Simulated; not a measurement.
SiC (wurtzite): measured values beside static-lattice DFT from the program (plane waves, PAW), each functional on its own relaxed cell.

Basis and source of the measured values:
- a, c: room temperature; as given in Beate Paulus, Fa-Jian Shi, Hermann Stoll, Journal of Physics Condensed Matter (1997), arXiv:cond-mat/9701136
- gap: temperature not stated; as given in Daiki Deguchi, Kazunori Sato, Hiori Kino et al., Japanese Journal of Applied Physics (2016), arXiv:1512.06930

```
quantity  measured    LDA    PBE  r²SCAN
--------  --------  -----  -----  ------
a (Å)        3.076  3.056  3.092   3.075
c (Å)        5.048  5.016  5.074   5.048
gap (eV)      3.33   2.13   2.31    2.65
```

Where the basis is not the static lattice, differences also hold thermal and zero-point effects, which the calculations leave out.

All cells were relaxed under the symmetry of their starts (and spin orders); stability against distortions was not tested throughout.

Potentials: the later of the program's two PAW sets.

The program is a plane-wave DFT code.
